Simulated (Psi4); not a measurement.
# SCl2O2 (sulfuryl chloride): SVWN5/cc-pVDZ

What is the vertical ionisation energy of SCl2O2 (sulfuryl chloride) at SVWN5/cc-pVDZ? 

The calculation is run with Psi4 1.11.

16 further runs of the same task are left out: 16 that didn't finish.

**The experiment to reproduce.**

NIST CCCBDB quotes, for the gas: dipole moment 1.81 D.

The results are compared with them further down.

## 1. The molecule

The species is SCl2O2 (5 atoms), meant as a singlet with charge 0. As SMILES, `O=S(=O)(Cl)Cl`. Geometry: relaxed at PBE0-D4/def2-TZVP.

Bond lengths: O1–S2 1.415 Å, S2–O3 1.416 Å, S2–Cl4 2.013 Å, S2–Cl5 2.013 Å. Angles: O1–S2–O3 123.0°, O1–S2–Cl4 107.8°, O1–S2–Cl5 107.8°, O3–S2–Cl4 107.8°, O3–S2–Cl5 107.8°, Cl4–S2–Cl5 100.5°.

## 2. The energy at SVWN5/cc-pVDZ

run.py

```python
import psi4

psi4.set_memory(1600000000)
psi4.set_num_threads(1)
psi4.set_output_file('run.log', False)

geom = psi4.geometry("""
0 1
O
S 1 1.415472
O 2 1.415621 1 122.97473
Cl 2 2.012797 1 107.78315 3 126.18163
Cl 2 2.012832 1 107.78165 3 -126.17352
symmetry c1
""")

psi4.set_options({
    'basis': 'cc-pVDZ',
    'puream': True,
    'e_convergence': 1e-09,
    'd_convergence': 1e-08,
    'scf_type': 'pk',
    'dft_radial_points': 99,
    'dft_spherical_points': 590,
})

E, wfn = psi4.energy('scf', dft_functional={"name": "SVWN5", "x_functionals": {"LDA_X": {}}, "c_functionals": {"LDA_C_VWN": {}}}, return_wfn=True)
psi4.oeprop(wfn, 'QUADRUPOLE', 'WIBERG_LOWDIN_INDICES', 'MULLIKEN_CHARGES', title='SCF')
print('E =', round(E, 9))
```

Launch:

```sh
$ python run.py
```

run.log:

```text
[...]
  Running in c1 symmetry.
[...]
  Nuclear repulsion =  404.866166442751819
[...]
  Multiplicity = 1
[...]
  Nalpha       = 33
  Nbeta        = 33
[...]
    Number of basis functions: 82
[...]
   @RKS iter   1: -1463.29057757081910    9.07491e-01   1.11956e-02 ADIIS/DIIS
[...]
   @RKS iter  13: -1463.61021648266819   -4.32010e-12   3.25627e-09 DIIS
[...]
  @RKS Final Energy: -1463.61021648266819
   => Energetics <=
    Nuclear Repulsion Energy =            404.8661664427518190
    One-Electron Energy =               -2831.2084276973773740
    Two-Electron Energy =                1056.8360556659417853
    DFT Exchange-Correlation Energy =     -94.1040108939844941
    Empirical Dispersion Energy =           0.0000000000000000
    VV10 Nonlocal Energy =                  0.0000000000000000
    Total Energy =                      -1463.6102164826681928
[...]
 Multipole Moments:
 ------------------------------------------------------------------------------------
     Multipole            Electronic (a.u.)      Nuclear  (a.u.)        Total (a.u.)
 ------------------------------------------------------------------------------------
 L = 1.  Multiply by 2.5417464519 to convert [e a0] to [Debye]
 Dipole X            :          0.0000350            0.0000894            0.0001244
 Dipole Y            :          1.7068840           -1.2710811            0.4358029
 Dipole Z            :          0.9270278           -0.6905675            0.2364604
 Magnitude           :                                                    0.4958202
 L = 2.  Multiply by 1.3450342976 to convert [e a0^2] to [Debye ang]
 Quadrupole XX       :       -324.1852074          290.6128269          -33.5723805
 Quadrupole XY       :         -0.0091776            0.0094164            0.0002388
[...]
  Mulliken Charges: (a.u.)
   Center  Symbol    Alpha    Beta     Spin     Total
       1     O     4.12176  4.12176  0.00000 -0.24353
       2     S     7.71004  7.71004  0.00000  0.57991
       3     O     4.12183  4.12183  0.00000 -0.24366
       4    CL     8.52317  8.52317  0.00000 -0.04635
       5    CL     8.52319  8.52319  0.00000 -0.04638
   Total alpha = 33.00000, Total beta = 33.00000, Total charge = -0.00000
  Wiberg Bond Indices using Orthogonal Lowdin Orbitals:
[...]
```

Standard output:

```text
E = -1463.610216483
```

Run time: 25 s. Hardware: 1 thread of Intel Xeon Platinum 8259CL at 2.50GHz (Skylake/Cascade Lake), shared host; peak memory 0.54 GiB.

## 3. The doublet cation: energy and forces at USVWN5/cc-pVDZ

job.dat

```
memory 1600 MB

molecule {
  1 2
  O
  S 1 R2
  O 2 R3 1 A3
  Cl 2 R4 1 A4 3 D4
  Cl 2 R5 1 A5 3 D5

  R2 = 1.415472
  R3 = 1.415621
  A3 = 122.97473
  R4 = 2.012797
  A4 = 107.78315
  D4 = 126.18163
  R5 = 2.012832
  A5 = 107.78165
  D5 = -126.17352
  units angstrom
  symmetry c1
  no_reorient
  no_com
}

set basis cc-pVDZ
set reference uks
set puream true
set e_convergence 1e-09
set d_convergence 1e-06
set scf_type pk
set dft_radial_points 99
set dft_spherical_points 590
set maxiter 150
set level_shift 0.3
set level_shift_cutoff 1e-09

e_tot, wfn = gradient('scf', dft_functional={"name": "SVWN5", "x_functionals": {"LDA_X": {}}, "c_functionals": {"LDA_C_VWN": {}}}, return_wfn=True)
oeprop(wfn, 'LOWDIN_CHARGES', 'DIPOLE', 'MAYER_INDICES')
```

Launch:

```sh
$ psi4 -n 1 job.dat job.out
```

job.out:

```text
[...]
  Running in c1 symmetry.
[...]
  Nuclear repulsion =  404.866166442751819
[...]
  Multiplicity = 2
[...]
  Nalpha       = 33
  Nbeta        = 32
[...]
    Number of basis functions: 82
[...]
   @UKS iter   1: -1462.80003646378896    1.39803e+00   1.16306e-02 DIIS/ADIIS/SHIFT
[...]
   @UKS iter  48: -1463.18677212002149   -7.03949e-10   5.11968e-07 DIIS/SHIFT
[...]
   @S^2 Observed:                7.517136547E-01
[...]
    Orbital Energies [Eh]
    ---------------------
    Alpha Occupied:
       1A   -100.614805     2A   -100.614802     3A    -88.247573
       4A    -18.949187     5A    -18.949170     6A     -9.444666
       7A     -9.444599     8A     -8.143299     9A     -7.304851
      10A     -7.304848    11A     -7.297066    12A     -7.297060
      13A     -7.291311    14A     -7.291306    15A     -6.198519
      16A     -6.198047    17A     -6.197260    18A     -1.371270
      19A     -1.266027    20A     -1.094506    21A     -1.057251
      22A     -0.853231    23A     -0.769327    24A     -0.750154
      25A     -0.718278    26A     -0.626815    27A     -0.623482
      28A     -0.622286    29A     -0.593688    30A     -0.593552
      31A     -0.566133    32A     -0.557916    33A     -0.547226
[...]
  @UKS Final Energy: -1463.18677212002149
   => Energetics <=
    Nuclear Repulsion Energy =            404.8661664427518190
    One-Electron Energy =               -2814.4526723873177616
    Two-Electron Energy =                1040.0926190589218550
    DFT Exchange-Correlation Energy =     -93.6928852343774565
    Empirical Dispersion Energy =           0.0000000000000000
    VV10 Nonlocal Energy =                  0.0000000000000000
    Total Energy =                      -1463.1867721200214874
[...]
  -Total Gradient:
     Atom            X                  Y                   Z
    ------   -----------------  -----------------  -----------------
       1       -0.000002078493     0.005395362069     0.080121097973
       2        0.000006990614    -0.066257815727    -0.036182037951
       3       -0.000002584693     0.069984955705    -0.038978230832
       4       -0.011695613419    -0.004559716892    -0.002479511437
       5        0.011693320184    -0.004557956449    -0.002478680111
[...]
 Multipole Moments:
 ------------------------------------------------------------------------------------
     Multipole            Electronic (a.u.)      Nuclear  (a.u.)        Total (a.u.)
 ------------------------------------------------------------------------------------
 L = 1.  Multiply by 2.5417464519 to convert [e a0] to [Debye]
 Dipole X            :         -0.0001172            0.0000894           -0.0000279
 Dipole Y            :          1.7363723           -1.2710811            0.4652912
 Dipole Z            :          0.9433043           -0.6905675            0.2527368
 Magnitude           :                                                    0.5295014
[...]
```

Run time: 1.9 min. Hardware: 1 thread of Intel Xeon Platinum 8259CL at 2.50GHz (Skylake/Cascade Lake), shared host; peak memory 0.54 GiB.

## 4. Summary of results

Level: SVWN5/cc-pVDZ.

| quantity | value |
| --- | --- |
| singlet SCl2O2: total energy | -1463.61022 Eh |
| singlet SCl2O2: dipole moment | 1.26 D |
| singlet SCl2O2: HOMO energy | -8.18 eV |
| singlet SCl2O2: LUMO energy | -3.93 eV |
| singlet SCl2O2: HOMO–LUMO gap | 4.25 eV |
| doublet cation: total energy | -1463.18677 Eh |
| doublet cation: HOMO energy (highest over α and β) | -14.76 eV |
| doublet cation: ⟨S²⟩ | 0.752 |
| doublet cation: largest force on an atom | 4.129 eV/Å |
| vertical ionisation energy (to the doublet cation) | 11.523 eV |

What this shows: The vertical ionisation energy comes to 11.52 eV (1112 kJ/mol). The negative HOMO energy of the first species, 8.18 eV, lies 3.34 eV below that difference. Mulliken charges (singlet SCl2O2) run from -0.24 on O3 to +0.58 on S2. At SVWN5/cc-pVDZ: The measured dipole moment is 1.81 D (NIST CCCBDB); the computed value is 0.55 D (30 %) too low.
